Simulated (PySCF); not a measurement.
# C3H6 (propene): CCSD(T)/def2-SVP (max memory mb 40)

What is the vertical singlet–triplet gap of C3H6 (propene) at CCSD(T)/def2-SVP (max memory mb 40)? 

The calculation is run with PySCF 2.14.0.

**Experimental background.**

These values are infrared band positions of propene formed by reaction, either in the gas phase or isolated in solid argon.

In the gas phase, propene produced from 2-propanol over heated alumina absorbs at 3092, 1652 and 920 cm⁻¹, alongside acetone [3]. The first two fit the antisymmetric =CH₂ stretch and the C=C stretch, and are the clearest to compare. The 920 cm⁻¹ band is less selective, because the =CH₂ wag and a skeletal mode with C–C stretching character lie close together there.

In argon at 4 K, propene from the pyrolysis of 2-cyclopentenone shows bands at 998 and 1044 cm⁻¹, identified by their match with literature spectra [2]. They probably correspond to the vinyl C–H out-of-plane bend and a methyl rock.

A band at 1027 cm⁻¹, seen in argon at 3.5 K after 254 nm irradiation, was assigned to a CC wagging mode of propene [1]. This is unusual, since the vinyl wagging modes normally lie near 990 and 910 cm⁻¹, and the assignment is doubtful as a benchmark.

Harmonic calculations should lie above the observed fundamentals through anharmonicity, by roughly 4–5% for the C–H stretch and 2% for the C=C stretch.

Sources

[1] "The enol of isobutyric acid" (2024, doi:10.1039/d4cc01140f)
[2] "Thermal Decomposition of 2-Cyclopentenone" (2024, doi:10.1021/acs.jpca.4c05532)
[3] "Na-Influenced Bulk and Surface Properties of the So-Called Iota(ι)-Alumina: Spectroscopy and Microscopy Studies" (2021, doi:10.3389/fchem.2021.633877)

This is context; the session makes no direct comparison.

## (1) The system as given

The species is C3H6 (9 atoms), typed as a singlet with charge 0. As SMILES, `C=CC`. The shape is that of a PBE0-D4/def2-TZVP optimisation.

Bond lengths: C1–C2 1.325 Å, C2–C3 1.490 Å, C1–H4 1.086 Å, C1–H5 1.084 Å, C2–H6 1.088 Å, C3–H7 1.095 Å, C3–H8 1.095 Å, C3–H9 1.092 Å. Some angles: C1–C2–C3 125.1°, C1–C2–H6 118.7°, C3–C2–H6 116.2°, C2–C1–H4 121.4°, C2–C1–H5 121.6°, C2–C3–H7 111.0°, C2–C3–H8 111.0°, C2–C3–H9 111.5°, H4–C1–H5 117.0°, H7–C3–H8 106.6°.

## (2) A single-point energy at CCSD(T)/def2-SVP (max memory mb 40)

The input, run.py:

```python
from pyscf import gto, cc

molecule = gto.Mole()
molecule.atom = '''
C   -1.129400   0.554100  -0.580200
C    0.157600   0.266300  -0.447400
C    0.744900  -0.543600   0.656400
H   -1.864800   0.202700   0.137400
H   -1.495500   1.149800  -1.408200
H    0.857000   0.641500  -1.192300
H    1.261600  -1.425300   0.264300
H    1.490400   0.033400   1.212800
H   -0.021900  -0.879100   1.357300
'''
molecule.max_memory = 40
molecule.basis = 'def2-svp'
molecule.verbose = 4
molecule.build()

mf = molecule.RHF()
mf.conv_tol = 1e-08
mf.direct_scf_tol = 1e-08
mf.max_cycle = 60
mf.kernel()

mycc = cc.CCSD(mf, frozen=3)
mycc.kernel()
e_t = mycc.ccsd_t()
etot = mycc.e_tot + e_t
print('E = %.10f Eh' % etot)
```

On the command line:

```bash
OMP_NUM_THREADS=1 python run.py
```

What it wrote:

```text
PySCF version 2.14.0

[INPUT] num. atoms = 9
[INPUT] num. electrons = 24
[INPUT] charge = 0
[INPUT] spin (= nelec alpha-beta = 2S) = 0
[INPUT] symmetry False subgroup None
[INPUT] Mole.unit = angstrom
[INPUT] Symbol           X                Y                Z      unit          X                Y                Z       unit  Magmom
[INPUT]  1 C     -1.129400000000   0.554100000000  -0.580200000000 AA   -2.134256685084   1.047097245622  -1.096419097473 Bohr   0.0
[INPUT]  2 C      0.157600000000   0.266300000000  -0.447400000000 AA    0.297820837231   0.503234066972  -0.845463468130 Bohr   0.0
[INPUT]  3 C      0.744900000000  -0.543600000000   0.656400000000 AA    1.407656990189  -1.027255121314   1.240416228165 Bohr   0.0
[INPUT]  4 H     -1.864800000000   0.202700000000   0.137400000000 AA   -3.523961277089   0.383047485449   0.259648369515 Bohr   0.0
[INPUT]  5 H     -1.495500000000   1.149800000000  -1.408200000000 AA   -2.826085419287   2.172807098025  -2.661112328613 Bohr   0.0
[INPUT]  6 H      0.857000000000   0.641500000000  -1.192300000000 AA    1.619495288752   1.212259308908  -2.253120458319 Bohr   0.0
[INPUT]  7 H      1.261600000000  -1.425300000000   0.264300000000 AA    2.384078478751  -2.693426645343   0.499454614723 Bohr   0.0
[INPUT]  8 H      1.490400000000   0.033400000000   1.212800000000 AA    2.816447816052   0.063116852560   2.291859843873 Bohr   0.0
[INPUT]  9 H     -0.021900000000  -0.879100000000   1.357300000000 AA   -0.041385002128  -1.661258236105   2.564925268872 Bohr   0.0

nuclear repulsion = 70.9981208949181
number of shells = 36
number of NR pGTOs = 114
number of NR cGTOs = 72
basis = def2-svp
ecp = {}

******** <class 'pyscf.scf.hf.RHF'> ********
method = RHF
initial guess = minao
damping factor = 0
level_shift factor = 0
DIIS = <class 'pyscf.scf.diis.CDIIS'>
diis_start_cycle = 1
diis_space = 8
diis_damp = 0
SCF conv_tol = 1e-08
SCF conv_tol_grad = None
SCF max_cycles = 60
direct_scf = True
direct_scf_tol = 1e-08
Set gradient conv threshold to 0.0001
Initial guess from minao.
init E= -117.31680658174
  HOMO = -0.264635302492898  LUMO = 0.0603074603010194  gap/eV = 8.84214
cycle= 1 E= -116.957130287177  delta_E= 0.36  |g|= 0.29  |ddm|= 2.67
  HOMO = -0.37151262760799  LUMO = 0.161050498671761  gap/eV = 14.49178
cycle= 2 E= -116.987335426326  delta_E= -0.0302  |g|= 0.0817  |ddm|= 0.365
  HOMO = -0.357484123652368  LUMO = 0.179925152804998  gap/eV = 14.62365
cycle= 3 E= -116.989580150683  delta_E= -0.00224  |g|= 0.0347  |ddm|= 0.137
  HOMO = -0.360324802466033  LUMO = 0.177245198131025  gap/eV = 14.62802
cycle= 4 E= -116.989922655363  delta_E= -0.000343  |g|= 0.00471  |ddm|= 0.0374
  HOMO = -0.360818406960927  LUMO = 0.176799145875448  gap/eV = 14.62932
cycle= 5 E= -116.98993051046  delta_E= -7.86e-06  |g|= 0.00119  |ddm|= 0.00808
  HOMO = -0.360512360465401  LUMO = 0.177032452962159  gap/eV = 14.62734
cycle= 6 E= -116.989931233505  delta_E= -7.23e-07  |g|= 0.000359  |ddm|= 0.00232
  HOMO = -0.360497790575545  LUMO = 0.177044671587663  gap/eV = 14.62728
cycle= 7 E= -116.989931356337  delta_E= -1.23e-07  |g|= 9.24e-05  |ddm|= 0.000783
  HOMO = -0.360490280485751  LUMO = 0.177047047943913  gap/eV = 14.62714
cycle= 8 E= -116.98993134284  delta_E= 1.35e-08  |g|= 3.12e-05  |ddm|= 0.000266
  HOMO = -0.360487618414824  LUMO = 0.177048864367926  gap/eV = 14.62711
cycle= 9 E= -116.989931344644  delta_E= -1.8e-09  |g|= 1.01e-05  |ddm|= 8.25e-05
  HOMO = -0.360489521854984  LUMO = 0.177047477870527  gap/eV = 14.62713
Extra cycle  E= -116.989931327791  delta_E= 1.69e-08  |g|= 4.59e-06  |ddm|= 2.07e-05
converged SCF energy = -116.989931327791

******** <class 'pyscf.cc.ccsd.CCSD'> ********
CC2 = 0
CCSD nocc = 9, nmo = 69
frozen orbitals 3
max_cycle = 50
direct = 0
conv_tol = 1e-07
conv_tol_normt = 1e-05
diis_space = 6
diis_start_cycle = 0
diis_start_energy_diff = 1e+09
Init t2, MP2 energy = -117.406635313548  E_corr(MP2) -0.416703985757298
Init E_corr(CCSD) = -0.416703985769367
cycle = 1  E_corr(CCSD) = -0.443428870011305  dE = -0.0267248842  norm(t1,t2) = 0.0501955
cycle = 2  E_corr(CCSD) = -0.454094447809394  dE = -0.0106655778  norm(t1,t2) = 0.0188295
cycle = 3  E_corr(CCSD) = -0.457974863128545  dE = -0.00388041532  norm(t1,t2) = 0.00845218
cycle = 4  E_corr(CCSD) = -0.458610083801171  dE = -0.000635220673  norm(t1,t2) = 0.00230483
cycle = 5  E_corr(CCSD) = -0.458416399093987  dE = 0.000193684707  norm(t1,t2) = 0.000684793
cycle = 6  E_corr(CCSD) = -0.458394823506719  dE = 2.15755873e-05  norm(t1,t2) = 0.000137407
cycle = 7  E_corr(CCSD) = -0.458401733288933  dE = -6.90978221e-06  norm(t1,t2) = 4.33911e-05
cycle = 8  E_corr(CCSD) = -0.458401958287814  dE = -2.24998881e-07  norm(t1,t2) = 1.15109e-05
cycle = 9  E_corr(CCSD) = -0.458401445955667  dE = 5.12332148e-07  norm(t1,t2) = 4.16941e-06
cycle = 10  E_corr(CCSD) = -0.458401400229279  dE = 4.57263874e-08  norm(t1,t2) = 1.57683e-06
CCSD converged
E(CCSD) = -117.4483327280204  E_corr = -0.4584014002292792
CCSD(T) correction = -0.014663512852816
E = -117.4629962409 Eh
```

Wall time 15 s (1 thread of Arm Neoverse V2, shared host); peak memory 0.4 GiB.

## (3) The triplet, same level

The input, calc.py:

```python
from pyscf import gto, cc

mol = gto.Mole()
mol.atom = '''
C     -1.129400     0.554100    -0.580200
C      0.157600     0.266300    -0.447400
C      0.744900    -0.543600     0.656400
H     -1.864800     0.202700     0.137400
H     -1.495500     1.149800    -1.408200
H      0.857000     0.641500    -1.192300
H      1.261600    -1.425300     0.264300
H      1.490400     0.033400     1.212800
H     -0.021900    -0.879100     1.357300
'''
mol.basis = 'def2-svp'
mol.max_memory = 40
mol.verbose = 3
mol.spin = 2
mol.build()

mf = mol.UHF()
mf.max_cycle = 60
mf.conv_tol = 1e-08
mf.direct_scf_tol = 1e-08
mf.kernel()

mycc = cc.CCSD(mf, frozen=3)
mycc.kernel()
e_t = mycc.ccsd_t()
e_tot = mycc.e_tot + e_t
print('E = %.10f Eh' % e_tot)
```

On the command line:

```bash
OMP_NUM_THREADS=1 python calc.py
```

What it wrote:

```text
WARN: HOMO 0.0603074613626307 >= LUMO -0.264635300365414

converged SCF energy = -116.859835628258  <S^2> = 2.0203742  2S+1 = 3.0135522
E(UCCSD) = -117.2807274442601  E_corr = -0.4208918160017658
UCCSD(T) correction = -0.010404461601419
E = -117.2911319059 Eh
```

Wall time 60 s (1 thread of Arm Neoverse V2, shared host); peak memory 0.38 GiB.

## (4) Results

At CCSD(T)/def2-SVP (max memory mb 40), 3 core orbitals frozen:

| quantity | value |
| --- | --- |
| singlet: total energy | -117.46300 Eh |
| singlet: dipole moment (Hartree–Fock density) | 0.37 D |
| singlet: HOMO energy (Hartree–Fock orbitals) | -9.81 eV |
| singlet: LUMO energy (Hartree–Fock orbitals) | 4.82 eV |
| singlet: HOMO–LUMO gap (Hartree–Fock orbitals) | 14.63 eV |
| singlet: correlation energy (3 core orbitals frozen) | -473.1 mEh |
| singlet: (T) correction | -14.66 mEh |
| singlet: T1 diagnostic | 0.009 |
| triplet: total energy | -117.29113 Eh |
| triplet: dipole moment (Hartree–Fock density) | 0.16 D |
| triplet: HOMO energy (Hartree–Fock orbitals) (highest over α and β) | -6.18 eV |
| triplet: LUMO energy (Hartree–Fock orbitals) (lowest over α and β) | 1.54 eV |
| triplet: correlation energy (3 core orbitals frozen) | -431.3 mEh |
| triplet: (T) correction | -10.40 mEh |
| triplet: ⟨S²⟩ | 2.020 |
| triplet: T1 diagnostic | 0.010 |
| vertical energy of the triplet above the singlet | 4.677 eV |

At this shape the triplet lies 4.68 eV (451 kJ/mol) above the singlet. The triples (singlet) make up 3.1 % of the correlation energy. The triples (triplet) make up 2.4 % of the correlation energy.
